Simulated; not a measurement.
Species: pyridine, C5H5N (charge 0, singlet). SMILES: c1ncccc1
Structure (B3LYP-D3(BJ)/def2-TZVP minimum search):
```
C
H 1 1.0825
C 1 1.3880 2 120.72
H 3 1.0819 1 121.26 2 0.00
C 1 1.3880 2 120.72 3 180.00
H 5 1.0819 1 121.26 2 0.00
C 5 1.3902 6 120.25 1 -180.00
N 7 1.3330 5 123.50 6 180.00
C 8 1.3330 7 117.45 5 0.00
H 9 1.0850 8 116.19 7 -180.00
H 7 1.0850 8 116.19 9 -180.00
```

Wanted: enthalpy of formation at 298 K, in kcal/mol. Conventions: non-relativistic; no spin-orbit coupling; six Cartesian d functions in 6-31G* and its kin unless marked 5d; UHF or UKS for open shells; no dispersion term unless named. Ab initio and DFT rows: single points at B3LYP-D3(BJ) geometries, with unscaled harmonic terms from B3LYP/6-31G* at its own minima, enthalpies of formation by atomisation with measured atoms.

| species | coefficient | E at B3LYP/6-31G*, Eh | E at PBE/def2-TZVPD, Eh | H(298 K) - E, kcal/mol |
|---|---|---|---|---|
| c1ccncc1 | +1 | -248.28467 | -248.05821 | 59.12 |
| C atom | -5 | -37.84628 | -37.79605 | - |
| H atom | -5 | -0.50027 | -0.49962 | - |
| N atom | -1 | -54.58449 | -54.53224 | - |

The atoms take no thermal term, since their enthalpies of formation at 0 K are used: the result is the sum of coefficient times E, plus the molecule's thermal term, plus number times (enthalpy of formation minus H(298) - H(0)) over the atoms. Measured values of the atoms (G2/97 table in ASE), kcal/mol:

```tsv
atom	number	enthalpy of formation of the gas at 0 K	H(298) - H(0) of the element's standard state
C	5	169.98	0.25
H	5	51.63	1.01
N	1	112.53	1.04
```

Measured values: G2/97 table in ASE (Curtiss et al.); they hold spin-orbit and core effects, anharmonicity.  Value to compare with, the measured value: 33.6 kcal/mol. 1 Eh = 627.5095 kcal/mol.

Work the quantity out at each level, and compare with the measured value.


- B3LYP/6-31G*: the sum of coefficient times E is -1.96743 Eh, or -1234.58 kcal/mol; the thermal terms add 59.12; the atoms' measured terms add 1213.24. Result: 37.8 kcal/mol. Its error against the measured value is 4.2 kcal/mol.
- PBE/def2-TZVPD: the sum of coefficient times E is -2.04762 Eh, or -1284.90 kcal/mol; the thermal terms add 59.12; the atoms' measured terms add 1213.24. Result: -12.5 kcal/mol. Its error against the measured value is -46.1 kcal/mol.
